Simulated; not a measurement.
Values for one crystal, relaxed and computed with an electronic-structure code at the PBEsol level (PAW); other levels are named.

- Volume per atom: 28.20 Å³
- Electronic character: no gap, with almost no states at the Fermi level (zero-gap or semimetallic)
- Formation energy from the elements (no fitted shifts): -0.20 eV/atom
- Highest zone-centre frequency: 209 cm⁻¹
- Mechanical stability: stable (all eigenvalues of C positive)
- Young's modulus: 68.9 GPa
- Debye temperature from the elastic constants: 238 K

Question: Pick the material that matches.
A) Ta2SiN, P6_3/mmc (Si on 2d, Ta on 4f, N on 2a)
B) AlRu2C, P6_3/mmc (Al on 2d, Ru on 4f, C on 2a)
C) InAs, zinc blende
D) InMo2N, P6_3/mmc (In on 2d, Mo on 4f, N on 2a)

Answer: C, InAs, zinc blende

Space group F-43m (zinc blende). The PBEsol relaxation kept the symmetry of its start; of distortions, only those at the zone centre were tested. The measured gap is 0.44 eV (E0, Γ; static lattice; as given in arXiv:2302.06325), which this level misses. As this level gives no gap, shear constants depend on the k-mesh and smearing (Fermi–Dirac, 0.1 eV here). As this level gives no gap, phonon frequencies hold no LO–TO term and depend on the k-mesh and smearing (Fermi–Dirac, 0.1 eV here). The references are the lowest solids computed at this level, not always the standard phases. Scalar-relativistic: spin–orbit coupling is off unless named, which matters more the heavier the elements.

Potentials: the earlier of the program's two PAW sets. The files were generated under PBE; for other functionals the program regenerates the frozen cores, and for LDA and PBEsol the local potential too.
